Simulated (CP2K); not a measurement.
**PBE0/TZV2P-MOLOPT-PBE0-GTH (core potential) run of CO (carbon monoxide)**

What is the vertical ionisation energy of CO (carbon monoxide) at PBE0/TZV2P-MOLOPT-PBE0-GTH (core potential)? 

Program for the calculation: CP2K 2026.2.

3 further runs of the same task are left out: 1 that didn't finish, 2 set aside as unsound or not needed.

**The experiment to reproduce.**

From NIST CCCBDB, for the gas: vertical ionisation energy 14.01 eV; dipole moment 0.11 D.

The results are compared with them further down.

## Step 1: The system as given

The species is CO (2 atoms), meant as a singlet with charge 0. As SMILES, `[C-]#[O+]`. The shape is that of a PBE0-D4/def2-TZVP optimisation.

Bond lengths: C1–O2 1.123 Å.

## Step 2: The energy at PBE0/TZV2P-MOLOPT-PBE0-GTH (core potential)

Contents of calc.inp:

```
&FORCE_EVAL
  METHOD QUICKSTEP
  &DFT
    BASIS_SET_FILE_NAME BASIS_MOLOPT_UZH
    BASIS_SET_FILE_NAME BASIS_ADMM_UZH
    POTENTIAL_FILE_NAME POTENTIAL_UZH
    &QS
      METHOD GPW
      EPS_DEFAULT 1.0E-10
    &END QS
    ! plane-wave cutoff in Ry
    &MGRID
      CUTOFF 400
      REL_CUTOFF 50
      NGRIDS 4
    &END MGRID
    ! cluster boundary conditions
    &POISSON
      PERIODIC NONE
      POISSON_SOLVER MULTIPOLE
    &END POISSON
    ! SCF settings
    &SCF
      SCF_GUESS ATOMIC
      EPS_SCF 1.0E-06
      MAX_SCF 150
      ADDED_MOS 10
      &DIAGONALIZATION
        ALGORITHM STANDARD
      &END DIAGONALIZATION
      &MIXING
        METHOD DIRECT_P_MIXING
        ALPHA 0.4
      &END MIXING
    &END SCF
    ! exchange and correlation
    &XC
      &XC_FUNCTIONAL
        &PBE
          SCALE_X 0.75
          SCALE_C 1.0
        &END PBE
      &END XC_FUNCTIONAL
      ! exact exchange
      &HF
        FRACTION 0.25
        &SCREENING
          EPS_SCHWARZ 1.0E-09
        &END SCREENING
        &MEMORY
          MAX_MEMORY 1050
        &END MEMORY
      &END HF
    &END XC
    &AUXILIARY_DENSITY_MATRIX_METHOD
      ADMM_TYPE ADMMS
      EXCH_CORRECTION_FUNC PBEX
    &END AUXILIARY_DENSITY_MATRIX_METHOD
    ! extra output
    &PRINT
      &MOMENTS
        PERIODIC F
        REFERENCE COM
        MAX_MOMENT 1
      &END MOMENTS
      &MO ON
        ENERGIES T
        OCCUPATION_NUMBERS T
        NDIGITS 6
        &EACH
          QS_SCF 0
        &END EACH
        ADD_LAST NUMERIC
      &END MO
      &HIRSHFELD OFF
      &END HIRSHFELD
    &END PRINT
  &END DFT
  &SUBSYS
    ! box in angstrom
    &CELL
      ABC 8 7.3 7.5
      PERIODIC NONE
    &END CELL
    &COORD
      C      4.479900     3.494900     3.997200
      O      3.520100     3.805100     3.502800
    &END COORD
    &KIND C
      BASIS_SET ORB TZV2P-MOLOPT-PBE0-GTH-q4
      BASIS_SET AUX_FIT admm-tzp-q4
      POTENTIAL GTH-PBE0-q4
    &END KIND
    &KIND O
      BASIS_SET ORB TZV2P-MOLOPT-PBE0-GTH-q6
      BASIS_SET AUX_FIT admm-tzp-q6
      POTENTIAL GTH-PBE0-q6
    &END KIND
  &END SUBSYS
&END FORCE_EVAL

&GLOBAL
  PROJECT_NAME calc
  RUN_TYPE ENERGY
  PRINT_LEVEL MEDIUM
&END GLOBAL
```

On the command line:

```sh
$ OMP_NUM_THREADS=1 cp2k.psmp -i calc.inp > calc.out 2>&1
```

The log of the run:

```text
CP2K| version string:                                       CP2K version 2026.2
[...]
 GLOBAL| Method name                                                        CP2K
[...]
 GLOBAL| Run type                                                         ENERGY
[...]
 DFT| Spin restricted Kohn-Sham (RKS) calculation                            RKS
 DFT| Multiplicity                                                             1
[...]
 DFT| Charge                                                                   0
[...]
 FUNCTIONAL| PBE:
 QS| Method:                                                                 GPW
[...]
 QS| Density cutoff [a.u.]:                                                200.0
[...]
 QS| Relative density cutoff [a.u.]:                                        25.0
[...]
                             - Atoms:                                          2
[...]
                             - Spherical basis functions:                     58
[...]
 Number of electrons:                                                         10
[...]
     1 P_Mix/Diag. 0.40E+00    1.1     0.94684159       -20.8948553322 -2.09E+01
[...]
    15 DIIS/Diag.  0.42E-06    0.8     0.00000039       -21.6644155223 -7.61E-12
  *** SCF run converged in    15 steps ***
[...]
  Overlap energy of the core charge distribution:               0.00000494746008
  Self energy of the core charge distribution:                -54.43244496656952
  Core Hamiltonian energy:                                     15.59380921637656
  Hartree energy:                                              22.23696550355750
  Exchange-correlation energy:                                 -3.89611721499937
  Hartree-Fock Exchange energy:                                -1.16663300815340
  Total energy:                                               -21.66441552232816
[...]
                     Mulliken Population Analysis
 #  Atom  Element  Kind  Atomic population                           Net charge
       1     C        1          3.952626                              0.047374
       2     O        2          6.047374                             -0.047374
 # Total charge                             10.000000                 -0.000000
[...]
  Dipole moment [Debye]
    X= -0.1327382E+00 Y=  0.4323437E-01 Z= -0.6863488E-01  Total=      0.1555615
 ENERGY| Total FORCE_EVAL ( QS ) energy [hartree]            -21.664415522328156
[...]
```

Wall time 13 s (1 thread of Arm Neoverse V2, shared host); peak memory 0.5 GiB.

## Step 3: The doublet cation

Contents of qs.inp:

```
&GLOBAL
    PROJECT qs
    RUN_TYPE ENERGY
    PRINT_LEVEL MEDIUM
&END GLOBAL
&FORCE_EVAL
    METHOD QS
    &DFT
        BASIS_SET_FILE_NAME BASIS_MOLOPT_UZH
        BASIS_SET_FILE_NAME BASIS_ADMM_UZH
        POTENTIAL_FILE_NAME POTENTIAL_UZH
        CHARGE 1
        MULTIPLICITY 2
        UNRESTRICTED_KOHN_SHAM T
        &QS
            METHOD GPW
            EPS_DEFAULT 1.0E-10
        &END QS
        &MGRID
            CUTOFF 400
            REL_CUTOFF 50
            NGRIDS 4
        &END MGRID
        &POISSON
            PERIODIC NONE
            POISSON_SOLVER MULTIPOLE
        &END POISSON
        &SCF
            SCF_GUESS ATOMIC
            EPS_SCF 1.0E-06
            MAX_SCF 50
            &OT
                MINIMIZER DIIS
                PRECONDITIONER FULL_SINGLE_INVERSE
            &END OT
            &OUTER_SCF
                EPS_SCF 1.0E-06
                MAX_SCF 10
            &END OUTER_SCF
        &END SCF
        &XC
            &XC_FUNCTIONAL
                &PBE
                    SCALE_X 0.75
                    SCALE_C 1.0
                &END PBE
            &END XC_FUNCTIONAL
            &HF
                FRACTION 0.25
                &SCREENING
                    EPS_SCHWARZ 1.0E-09
                &END SCREENING
                &MEMORY
                    MAX_MEMORY 1050
                &END MEMORY
            &END HF
        &END XC
        &AUXILIARY_DENSITY_MATRIX_METHOD
            ADMM_TYPE ADMMS
            EXCH_CORRECTION_FUNC PBEX
        &END AUXILIARY_DENSITY_MATRIX_METHOD
        &PRINT
            &MOMENTS
                PERIODIC F
                REFERENCE COM
                MAX_MOMENT 1
            &END MOMENTS
            &MO_CUBES
                NLUMO 1
                NHOMO -1
                WRITE_CUBE F
            &END MO_CUBES
            &HIRSHFELD OFF
            &END HIRSHFELD
        &END PRINT
    &END DFT
    &SUBSYS
        &CELL
            ABC 8 7.3 7.5
            PERIODIC NONE
        &END CELL
        &COORD
            C      0.479900    -0.155100     0.247200
            O     -0.479900     0.155100    -0.247200
        &END COORD
        &TOPOLOGY
            &CENTER_COORDINATES
            &END CENTER_COORDINATES
        &END TOPOLOGY
        &KIND C
            BASIS_SET ORB TZV2P-MOLOPT-PBE0-GTH-q4
            BASIS_SET AUX_FIT admm-tzp-q4
            POTENTIAL GTH-PBE0-q4
        &END KIND
        &KIND O
            BASIS_SET ORB TZV2P-MOLOPT-PBE0-GTH-q6
            BASIS_SET AUX_FIT admm-tzp-q6
            POTENTIAL GTH-PBE0-q6
        &END KIND
    &END SUBSYS
&END FORCE_EVAL
```

On the command line:

```sh
$ OMP_NUM_THREADS=1 cp2k.psmp -i qs.inp -o qs.out
```

The log of the run:

```text
CP2K| version string:                                       CP2K version 2026.2
[...]
 GLOBAL| Method name                                                        CP2K
[...]
 GLOBAL| Run type                                                         ENERGY
[...]
 DFT| Spin unrestricted (spin-polarized) Kohn-Sham calculation               UKS
 DFT| Multiplicity                                                             2
[...]
 DFT| Charge                                                                   1
[...]
 FUNCTIONAL| PBE:
 QS| Method:                                                                 GPW
[...]
 QS| Density cutoff [a.u.]:                                                200.0
[...]
 QS| Relative density cutoff [a.u.]:                                        25.0
[...]
                             - Atoms:                                          2
[...]
                             - Spherical basis functions:                     58
[...]
 Number of electrons:                                                          5
[...]
     1 OT DIIS     0.80E-01    2.4     0.14601622       -20.1711547679 -2.02E+01
[...]
    35 OT DIIS     0.80E-01    2.0     0.00000081       -21.1548691409 -1.16E-10
  *** SCF run converged in    35 steps ***
[...]
  Overlap energy of the core charge distribution:               0.00000494746008
  Self energy of the core charge distribution:                -54.43244496656952
  Core Hamiltonian energy:                                     15.11323237112102
  Hartree energy:                                              22.88397900972590
  Exchange-correlation energy:                                 -3.63109901335953
  Hartree-Fock Exchange energy:                                -1.08854148923251
  Total energy:                                               -21.15486914085455
[...]
                     Mulliken Population Analysis
 #  Atom  Element  Kind  Atomic population (alpha,beta) Net charge  Spin moment
       1     C        1         2.297045     1.149409     0.553546     1.147636
       2     O        2         2.702955     2.850591     0.446454    -0.147636
 # Total charge and spin        5.000000     4.000000     1.000000     1.000000
[...]
  Dipole moment [Debye]
    X=  0.2371508E+01 Y= -0.7681482E+00 Z=  0.1223332E+01  Total=      2.7768043
[...]
 HOMO - LUMO gap [eV] :    7.144505
 ENERGY| Total FORCE_EVAL ( QS ) energy [hartree]            -21.154869140854554
[...]
```

It took 74 s on 1 thread of Arm Neoverse V2, shared host; peak memory 0.64 GiB.

## Step 4: Results

Level: PBE0/TZV2P-MOLOPT-PBE0-GTH (core potential).

```
                                          quantity         value
                          singlet CO: total energy  -21.66442 Eh
                         singlet CO: dipole moment        0.16 D
                           singlet CO: HOMO energy     -10.69 eV
                           singlet CO: LUMO energy      -0.59 eV
                         singlet CO: HOMO–LUMO gap      10.10 eV
                      doublet cation: total energy  -21.15487 Eh
doublet cation: HOMO energy (highest over α and β)     -23.63 eV
 doublet cation: LUMO energy (lowest over α and β)     -16.49 eV
                              doublet cation: ⟨S²⟩         0.781
vertical ionisation energy (to the doublet cation)     13.865 eV
```

The vertical ionisation energy comes to 13.87 eV (320 kcal/mol). The negative HOMO energy of the first species, 10.69 eV, lies 3.17 eV below that difference. The measured vertical value is 14.01 eV (NIST CCCBDB): this level is 0.14 eV (1.0 %) too low. At PBE0/TZV2P-MOLOPT-PBE0-GTH: Experiment gives 0.11 D for the dipole moment (NIST CCCBDB), so the computed value is 0.05 D (41 %) too high.
